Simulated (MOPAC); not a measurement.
Input file for MOPAC: PM7 on C3H8 (SMILES CCC), a point of a bond scan (R = 3.053 Å).

```
PM7 1SCF PRECISE CHARGE=0 THREADS=1
C3H8

C      1.19222135 1     0.50352766 1    -0.08927331 1
C     -0.96718341 1    -1.65161762 1     0.02296405 1
C     -2.37152630 1    -1.07295173 1     0.17474070 1
H      2.18797648 1     0.06942217 1    -0.19783806 1
H      1.02866630 1     1.17849944 1    -0.93317482 1
H      1.18947642 1     1.10871673 1     0.82080666 1
H     -0.76113161 1    -2.33045380 1     0.85591224 1
H     -0.92068841 1    -2.26121497 1    -0.88439909 1
H     -3.12811700 1    -1.85900618 1     0.21283371 1
H     -2.45569119 1    -0.48411540 1     1.09163489 1
H     -2.61650131 1    -0.41433269 1    -0.66234659 1
```

It printed:

```
*******************************************************************************
 **                                                                           **
 **                              MOPAC v23.2.5                                **
 **                                                                           **
 *******************************************************************************
 ** MOPAC's Digital Object Identifier: https://doi.org/10.5281/zenodo.6511958 **
 **                                                                           **
 ** Please cite the open-source release paper for use of this MOPAC version:  **
 ** J. E. Moussa and J. J. P. Stewart (2026)                                  **
 ** MOPAC: An open-source semiempirical molecular orbital program             **
 ** J. Open Source Softw., 11(119), 8025, https://doi.org/10.21105/joss.08025 **
 *******************************************************************************

                              PM7 CALCULATION RESULTS

 *******************************************************************************
 *  PM7        - The PM7 Hamiltonian to be used
 *
 *
 *
 *                 CHARGE ON SYSTEM = 0
 *
 *
 *
 *  PRECISE    - TIGHTER CRITERIA TO BE USED
 *  1SCF       - DO 1 SCF AND THEN STOP
 *  THREADS=1  - MULTI-THREADING NOT USED
 *  T=         - A TIME OF 172800.0 SECONDS REQUESTED
 *  DUMP=N     - RESTART FILE WRITTEN EVERY 7200.0 SECONDS REQUESTED
 *******************************************************************************
PM7 1SCF PRECISE CHARGE=0 THREADS=1
 C3H8

   ATOM   CHEMICAL          X               Y               Z
  NUMBER   SYMBOL      (ANGSTROMS)     (ANGSTROMS)     (ANGSTROMS)

     1       C          1.19222135  *   0.50352766  *  -0.08927331  *
     2       C         -0.96718341  *  -1.65161762  *   0.02296405  *
     3       C         -2.37152630  *  -1.07295173  *   0.17474070  *
     4       H          2.18797648  *   0.06942217  *  -0.19783806  *
     5       H          1.02866630  *   1.17849944  *  -0.93317482  *
     6       H          1.18947642  *   1.10871673  *   0.82080666  *
     7       H         -0.76113161  *  -2.33045380  *   0.85591224  *
     8       H         -0.92068841  *  -2.26121497  *  -0.88439909  *
     9       H         -3.12811700  *  -1.85900618  *   0.21283371  *
    10       H         -2.45569119  *  -0.48411540  *   1.09163489  *
    11       H         -2.61650131  *  -0.41433269  *  -0.66234659  *



          CARTESIAN COORDINATES

    NO.       ATOM           X           Y           Z

     1         C          1.1922      0.5035     -0.0893
     2         C         -0.9672     -1.6516      0.0230
     3         C         -2.3715     -1.0730      0.1747
     4         H          2.1880      0.0694     -0.1978
     5         H          1.0287      1.1785     -0.9332
     6         H          1.1895      1.1087      0.8208
     7         H         -0.7611     -2.3305      0.8559
     8         H         -0.9207     -2.2612     -0.8844
     9         H         -3.1281     -1.8590      0.2128
    10         H         -2.4557     -0.4841      1.0916
    11         H         -2.6165     -0.4143     -0.6623

 General Reference for PM7:
 "Optimization of Parameters for Semiempirical Methods VI: More Modifications to the
 NDDO Approximations and Re-optimization of Parameters", J. J. P. Stewart, J. Mol. Mod., 1:32, 19 (2013)
 https://link.springer.com/article/10.1007/s00894-012-1667-x

           Empirical Formula: C3 H8  =    11 atoms



      MOLECULAR POINT GROUP   :   Cs


      RHF CALCULATION, NO. OF DOUBLY OCCUPIED LEVELS = 10


 -------------------------------------------------------------------------------
 PM7 1SCF PRECISE CHARGE=0 THREADS=1
 C3H8



     1SCF WAS SPECIFIED, SO BFGS WAS NOT USED
     SCF FIELD WAS ACHIEVED


                              PM7 CALCULATION
                                                       MOPAC v23.2.5 Linux




          FINAL HEAT OF FORMATION =        125.88946 KCAL/MOL =     526.72148 KJ/MOL


          COSMO AREA              =        113.40 SQUARE ANGSTROMS
          COSMO VOLUME            =         93.12 CUBIC ANGSTROMS

          IONIZATION POTENTIAL    =          7.439920 EV
          HOMO LUMO ENERGIES (EV) =         -7.440 -1.589
          NO. OF FILLED LEVELS    =         10
          MOLECULAR WEIGHT        =         44.0962         POINT GROUP:  Cs

          MOLECULAR DIMENSIONS (Angstroms)

            Atom       Atom       Distance
            H     9    H     4     5.66995
            H     8    H     6     3.11612
            H     5    H     7     2.90114


          SCF CALCULATIONS        =          1





   ATOM   CHEMICAL          X               Y               Z
  NUMBER   SYMBOL      (ANGSTROMS)     (ANGSTROMS)     (ANGSTROMS)

     1       C          1.19222135  *   0.50352766  *  -0.08927331  *
     2       C         -0.96718341  *  -1.65161762  *   0.02296405  *
     3       C         -2.37152630  *  -1.07295173  *   0.17474070  *
     4       H          2.18797648  *   0.06942217  *  -0.19783806  *
     5       H          1.02866630  *   1.17849944  *  -0.93317482  *
     6       H          1.18947642  *   1.10871673  *   0.82080666  *
     7       H         -0.76113161  *  -2.33045380  *   0.85591224  *
     8       H         -0.92068841  *  -2.26121497  *  -0.88439909  *
     9       H         -3.12811700  *  -1.85900618  *   0.21283371  *
    10       H         -2.45569119  *  -0.48411540  *   1.09163489  *
    11       H         -2.61650131  *  -0.41433269  *  -0.66234659  *

                             CARTESIAN COORDINATES

   1    C        1.192221350     0.503527660    -0.089273310
   2    C       -0.967183410    -1.651617620     0.022964050
   3    C       -2.371526300    -1.072951730     0.174740700
   4    H        2.187976480     0.069422170    -0.197838060
   5    H        1.028666300     1.178499440    -0.933174820
   6    H        1.189476420     1.108716730     0.820806660
   7    H       -0.761131610    -2.330453800     0.855912240
   8    H       -0.920688410    -2.261214970    -0.884399090
   9    H       -3.128117000    -1.859006180     0.212833710
  10    H       -2.455691190    -0.484115400     1.091634890
  11    H       -2.616501310    -0.414332690    -0.662346590


           Empirical Formula: C3 H8  =    11 atoms



      MOLECULAR POINT GROUP   :   Cs


                  EIGENVALUES
 -26.67399 -22.95616 -20.64548 -15.21783 -14.33194 -13.17154 -13.14253 -13.03054
 -12.05612  -7.43992  -1.58937   4.37042   5.48692   5.56544   6.01881   6.23546
   6.24680   6.36428   6.83253   7.12353


              NET ATOMIC CHARGES AND DIPOLE CONTRIBUTIONS

  ATOM NO.   TYPE          CHARGE      No. of ELECS.   s-Pop       p-Pop
    1          C          -0.418464        4.4185     1.15243     3.26604
    2          C          -0.176273        4.1763     1.15883     3.01744
    3          C          -0.463019        4.4630     1.05423     3.40879
    4          H           0.119885        0.8801     0.88011
    5          H           0.119359        0.8806     0.88064
    6          H           0.119359        0.8806     0.88064
    7          H           0.118440        0.8816     0.88156
    8          H           0.118440        0.8816     0.88156
    9          H           0.155255        0.8447     0.84475
   10          H           0.153509        0.8465     0.84649
   11          H           0.153509        0.8465     0.84649
 DIPOLE           X         Y         Z       TOTAL
 POINT-CHG.    -0.801    -0.537     0.052     0.966
 HYBRID        -0.013     0.138     0.007     0.139
 SUM           -0.814    -0.399     0.059     0.909


          ATOMIC ORBITAL ELECTRON POPULATIONS

     Atom    s        px        py        pz
    1  C   1.15243   1.06482   1.06493   1.13629
    2  C   1.15883   0.93164   0.96264   1.12316
    3  C   1.05423   1.06198   1.16085   1.18596
    4  H   0.88011
    5  H   0.88064
    6  H   0.88064
    7  H   0.88156
    8  H   0.88156
    9  H   0.84475
   10  H   0.84649
   11  H   0.84649

 **********************
 *                    *
 * JOB ENDED NORMALLY *
 *                    *
 **********************




 == MOPAC DONE ==
```

The run finished.

Cost: roughly 0.020 core-seconds.
